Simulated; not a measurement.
# AlH₃+ (doublet): one geometry, many settings at distance Al1–H3 = 5.419 Å

Aim: run AlH₃+ (doublet) at one geometry under a spread of methods and options, and see what each costs and gives.

Computed with an electronic-structure code, Gaussian basis. Level: the settings change from run to run.

39 further runs of the same task are left out: 20 for a known fault of the program, 14 that didn't finish, 5 set aside as unsound or not needed.

## (1) What is computed

The geometry derives from a PBE0/def2-TZVP stationary point (not a proven minimum). One bond is set to the value named and the two fragments are kept rigid.

4 atoms, charge 1, spin multiplicity 2.

Atoms are counted from 1 here; the program's logs count them from 0.

Bond lengths: Al1–H2 1.560 Å.

## (2) CASSCF(1,5)/cc-pVDZ

in.yaml

```yaml
crystal:
  periodic: [false, false, false]
  atoms:
    - {symbol: Al, position_ang: [0.000000, 0.043101, -0.128856]}
    - {symbol: H, position_ang: [0.000000, 0.212143, -1.680054]}
    - {symbol: H, position_ang: [0.000000, 0.630165, 5.258251]}
    - {symbol: H, position_ang: [0.000000, -1.996071, -0.128856]}
basis:
  gaussian: {orbitals: cc-pVDZ}
total_charge: 1
magnetization: {spin_polarized: false, initial_magnetization: 1}
correlation: {active_space: {window: {electrons: 1, orbitals: 5}}}
```

On the command line:

```console
$ dft run in.yaml --threads 1 --pin off --events-out ev --progress --plain --max-ram 2393MiB
```

The log of the run:

```text
Functional definition: HF
  name "HF"
  cite "Fock, Z. Phys. 61, 126 (1930) doi:10.1007/BF01340294"
  parent pbe
  exchange = exact_x
  correlation = 0
308 factors; integrals over basis functions are off by at most 1.6e-3 eV
mean field evaluation 1: about -6611.1418 eV, gradient 8.8e0 eV
mean field evaluation 2: about -6611.1434 eV, gradient 8.8e0 eV
mean field evaluation 4: about -6616.9424 eV, gradient 5.4e0 eV
mean field evaluation 8: about -6616.8563 eV, gradient 2.7e0 eV
mean field evaluation 16: about -6617.1815 eV, gradient 1.1e-6 eV
mean field -6617.18150899 eV, -243.1769351687 hartree, gradient 1.1e-6 eV, S^2 0.750000; 1 other end points of the search recorded, 0 dependent functions left out
reference -6617.18150899 eV, -243.1769351687 hartree; 8, 7 occupied and 25, 26 virtual orbitals, 308 factors
state -6617.18150899 eV, -243.1769351687 hartree
Total energy: -6617.18150899 eV, -243.1769351687 hartree
```

It took 0.24 s on 1 thread of Arm Neoverse V1, shared host.

From the report: 5 determinants; active occupations 1.00, 0.00, 0.00, 0.00, 0.00. With so small a space the active step adds no correlation: the energy is the mean field's.

## (3) CASSCF(5,5)/cc-pVDZ

in.yaml: that of step 2 with these lines changed.

```diff
@@ -8,5 +8,5 @@
 basis:
-  gaussian: {orbitals: cc-pVDZ}
+  gaussian: {orbitals: cc-pVDZ, point_charges: [{charge: -1.00, position_ang: [3.089, 0.866, -0.098]}]}
 total_charge: 1
 magnetization: {spin_polarized: false, initial_magnetization: 1}
-correlation: {active_space: {window: {electrons: 1, orbitals: 5}}}
+correlation: {active_space: {window: {electrons: 5, orbitals: 5}}}
```

Launched as before.

The log of the run:

```text
Functional definition: HF
  name "HF"
  cite "Fock, Z. Phys. 61, 126 (1930) doi:10.1007/BF01340294"
  parent pbe
  exchange = exact_x
  correlation = 0
308 factors; integrals over basis functions are off by at most 1.6e-3 eV
mean field evaluation 1: about -6621.3915 eV, gradient 9.5e0 eV
mean field evaluation 2: about -6621.3915 eV, gradient 9.5e0 eV
mean field evaluation 4: about -6621.7051 eV, gradient 3.6e0 eV
mean field evaluation 8: about -6622.1649 eV, gradient 1.6e-3 eV
mean field -6622.16485131 eV, -243.3600696210 hartree, gradient 1.9e-6 eV, S^2 0.750000; 0 other end points of the search recorded, 0 dependent functions left out
reference -6622.16485131 eV, -243.3600696210 hartree; 8, 7 occupied and 25, 26 virtual orbitals, 308 factors
state -6623.70028424 eV, -243.4164957406 hartree
Total energy: -6623.70028424 eV, -243.4164957406 hartree
```

It took 0.3 s on 1 thread of Arm Neoverse V1, shared host.

From the report: 100 determinants; active occupations 1.96, 1.83, 1.00, 0.17, 0.03.

## (4) CASSCF(1,2)/6-31G*

in.yaml: that of step 3 with these lines changed.

```diff
@@ -8,5 +8,5 @@
 basis:
-  gaussian: {orbitals: cc-pVDZ, point_charges: [{charge: -1.00, position_ang: [3.089, 0.866, -0.098]}]}
+  gaussian: {orbitals: "6-31G*"}
 total_charge: 1
 magnetization: {spin_polarized: false, initial_magnetization: 1}
-correlation: {active_space: {window: {electrons: 5, orbitals: 5}}}
+correlation: {active_space: {window: {electrons: 1, orbitals: 2}}}
```

The command is unchanged.

The log of the run:

```text
Functional definition: HF
  name "HF"
  cite "Fock, Z. Phys. 61, 126 (1930) doi:10.1007/BF01340294"
  parent pbe
  exchange = exact_x
  correlation = 0
261 factors; integrals over basis functions are off by at most 6.3e-4 eV
mean field evaluation 1: about -6610.7339 eV, gradient 8.7e0 eV
mean field evaluation 2: about -6610.7371 eV, gradient 8.7e0 eV
mean field evaluation 4: about -6616.4705 eV, gradient 5.5e0 eV
mean field evaluation 8: about -6616.0369 eV, gradient 3.7e0 eV
mean field evaluation 16: about -6616.6970 eV, gradient 1.6e-6 eV
mean field -6616.69700244 eV, -243.1591298812 hartree, gradient 1.6e-6 eV, S^2 0.750000; 1 other end points of the search recorded, 0 dependent functions left out
reference -6616.69700244 eV, -243.1591298812 hartree; 8, 7 occupied and 17, 18 virtual orbitals, 261 factors
state -6616.69700244 eV, -243.1591298812 hartree
Total energy: -6616.69700244 eV, -243.1591298812 hartree
```

Run time: 0.18 s. Hardware: 1 thread of Arm Neoverse V1, shared host.

From the report: 2 determinants; active occupations 1.00, 0.00. With so small a space the active step adds no correlation: the energy is the mean field's.

## (5) MP2 on UHF/cc-pVDZ

in.yaml: that of step 4 with these lines changed.

```diff
@@ -8,5 +8,7 @@
 basis:
-  gaussian: {orbitals: "6-31G*"}
+  gaussian: {orbitals: cc-pVDZ}
 total_charge: 1
-magnetization: {spin_polarized: false, initial_magnetization: 1}
-correlation: {active_space: {window: {electrons: 1, orbitals: 2}}}
+magnetization: {spin_polarized: true, initial_magnetization: 1}
+correlation: {method: mp2, electrons: valence}
+scf: {lower_state_search: off}
+output: {forces: true}
```

Same command.

The log of the run, shortened:

```text
Functional definition: HF
  name "HF"
  cite "Fock, Z. Phys. 61, 126 (1930) doi:10.1007/BF01340294"
  parent pbe
[...]
308 factors; integrals over basis functions are off by at most 1.6e-3 eV
[...]
mean field -6617.77391200 eV, -243.1987055776 hartree, gradient 8.3e-6 eV, S^2 1.510215; 0 other end points of the search recorded, 0 dependent functions left out
5 core orbitals not correlated: weight in the atoms' cores, before any rotation towards them, 1.000 or more for the frozen orbitals, at most 0.000 for the correlated occupied ones
reference -6617.77391200 eV, -243.1987055776 hartree; 3, 2 occupied and 25, 26 virtual orbitals, 308 factors
second order -0.95209523 eV of doubles, -0.00000000 eV of singles
[...]
Total energy: -6618.72600722 eV, -243.2336944318 hartree
Atom 0 at     0.000000     0.043101    -0.128856 Å, force    -0.000000    -2.044335    -0.416238 eV/Å
Atom 1 at     0.000000     0.212143    -1.680054 Å, force    -0.000000     0.912140    -0.254247 eV/Å
Atom 2 at     0.000000     0.630165     5.258251 Å, force    -0.000000    -0.000200    -0.002200 eV/Å
Atom 3 at     0.000000    -1.996071    -0.128856 Å, force     0.000000     1.132395     0.672684 eV/Å
Dipole moment:    -0.000000     0.109337    -0.049575 e Å
Checks for a lower state left out: starts, cluster_reference, orbital_swaps, neighbouring_geometries, increment
```

Wall time 0.24 s (1 thread of Arm Neoverse V1, shared host).

From the report: ⟨S²⟩ of the determinant 1.510 (pure doublet: 0.75). The determinant is far from a pure spin state, so its energy mixes those of several spin states (harmless only where they are near-degenerate, as at dissociation).

## (6) MP2 on UHF/6-31++G**

in.yaml: that of step 5 with these lines changed.

```diff
@@ -8,7 +8,5 @@
 basis:
-  gaussian: {orbitals: cc-pVDZ}
+  gaussian: {orbitals: "6-31++G**"}
 total_charge: 1
 magnetization: {spin_polarized: true, initial_magnetization: 1}
-correlation: {method: mp2, electrons: valence}
-scf: {lower_state_search: off}
-output: {forces: true}
+correlation: {method: mp2, electrons: outside_noble_gas}
```

The command is unchanged.

The log of the run, shortened:

```text
Functional definition: HF
  name "HF"
  cite "Fock, Z. Phys. 61, 126 (1930) doi:10.1007/BF01340294"
  parent pbe
[...]
348 factors; integrals over basis functions are off by at most 1.6e-3 eV
[...]
mean field -6617.35601242 eV, -243.1833480515 hartree, gradient 2.8e-6 eV, S^2 1.500081; 11 other end points of the search recorded, 0 dependent functions left out
5 core orbitals not correlated: weight in the atoms' cores, before any rotation towards them, 1.000 or more for the frozen orbitals, at most 0.000 for the correlated occupied ones
reference -6617.35601242 eV, -243.1833480515 hartree; 3, 2 occupied and 33, 34 virtual orbitals, 348 factors
second order -0.92153324 eV of doubles, -0.00000000 eV of singles
Total energy: -6618.27754566 eV, -243.2172137734 hartree
```

Run time: 0.57 s. Hardware: 1 thread of Arm Neoverse V1, shared host.

From the report: ⟨S²⟩ of the determinant 1.500 (pure doublet: 0.75). The determinant is far from a pure spin state, so its energy mixes those of several spin states (harmless only where they are near-degenerate, as at dissociation).

## (7) NEVPT2(5,6)/def2-mTZVP

in.yaml: that of step 6 with these lines changed.

```diff
@@ -8,5 +8,6 @@
 basis:
-  gaussian: {orbitals: "6-31++G**"}
+  gaussian: {orbitals: def2-mTZVP}
 total_charge: 1
-magnetization: {spin_polarized: true, initial_magnetization: 1}
-correlation: {method: mp2, electrons: outside_noble_gas}
+magnetization: {spin_polarized: false, initial_magnetization: 1}
+correlation: {method: sc_nevpt2, electrons: outside_noble_gas, active_space: {window: {electrons: 5, orbitals: 6}, states: [{multiplicity: 2, weights: [1, 0.5, 1]}], root: 2}}
+output: {forces: true}
```

The command is unchanged.

The log of the run, shortened:

```text
Functional definition: HF
  name "HF"
  cite "Fock, Z. Phys. 61, 126 (1930) doi:10.1007/BF01340294"
  parent pbe
[...]
499 factors; integrals over basis functions are off by at most 2.3e-7 eV
[...]
mean field -6617.12611327 eV, -243.1748994133 hartree, gradient 1.7e-6 eV, S^2 0.750000; 1 other end points of the search recorded, 0 dependent functions left out
reference -6617.12611327 eV, -243.1748994133 hartree; 8, 7 occupied and 23, 24 virtual orbitals, 499 factors
state -6618.81797323 eV, -243.2370741201 hartree
state -6617.82220807 eV, -243.2004804257 hartree
state -6616.30701881 eV, -243.1447982474 hartree
state -6618.81797323 eV, -243.2370741201 hartree; corrected -6619.10678696 eV, -243.2476878292 hartree
state -6617.82220807 eV, -243.2004804257 hartree; corrected -6618.11059886 eV, -243.2110785918 hartree
state -6616.30701881 eV, -243.1447982474 hartree; corrected -6616.60884920 eV, -243.1558903097 hartree
[...]
Total energy: -6616.60884920 eV, -243.1558903097 hartree
Atom 0 at     0.000000     0.043101    -0.128856 Å, force     0.000000    -0.955591     1.450956 eV/Å
Atom 1 at     0.000000     0.212143    -1.680054 Å, force    -0.000000    -0.371906    -1.077527 eV/Å
Atom 2 at     0.000000     0.630165     5.258251 Å, force     0.000000    -0.000206    -0.001352 eV/Å
Atom 3 at     0.000000    -1.996071    -0.128856 Å, force    -0.000000     1.327703    -0.372077 eV/Å
Dipole moment:    -0.000000    -0.057448    -0.202049 e Å
```

Run time: 1.3 s. Hardware: 1 thread of Arm Neoverse V1, shared host.

From the report: 300 determinants; active occupations (of the averaged states) 1.92, 1.33, 1.00, 0.64, 0.08, 0.03.

## (8) All runs side by side

Where basis and cores are those of an earlier FCI/cc-pVDZ run (-6619.6065 eV), and the state is the same kind, the miss against it is given.

| level | correlated | functions | energy (eV) | from FCI (meV) | time |
| --- | --- | --- | --- | --- | --- |
| CASSCF(1,5)/cc-pVDZ |  | 33 | -6617.1815 | 2425.0 | 0.24 s |
| CASSCF(5,5)/cc-pVDZ (beside a point charge) |  | 33 | -6623.7003 |  | 0.3 s |
| CASSCF(1,2)/6-31G* |  | 25 | -6616.6970 |  | 0.18 s |
| MP2 on UHF/cc-pVDZ | valence | 33 | -6618.7260 | 880.5 | 0.24 s |
| MP2 on UHF/6-31++G** | outside noble gas | 41 | -6618.2775 |  | 0.57 s |
| NEVPT2(5,6)/def2-mTZVP (excited root 2 of an average) | outside noble gas | 31 | -6616.6088 |  | 1.3 s |

## (9) Outcome

| quantity | value |
| --- | --- |
| runs | 6 |
| quickest | CASSCF(1,2)/6-31G*, 0.18 s |
| slowest | NEVPT2(5,6)/def2-mTZVP (excited root 2 of an average), 1.3 s |

Total energies in different bases, with other cores or another treatment of relativity can't be set against each other. NEVPT2(5,6)/def2-mTZVP (excited root 2 of an average) took 7 times as long as CASSCF(1,2)/6-31G*; the jobs differ in more than the method. Hartree-Fock, CASSCF and CASCI lack dynamic correlation by design.
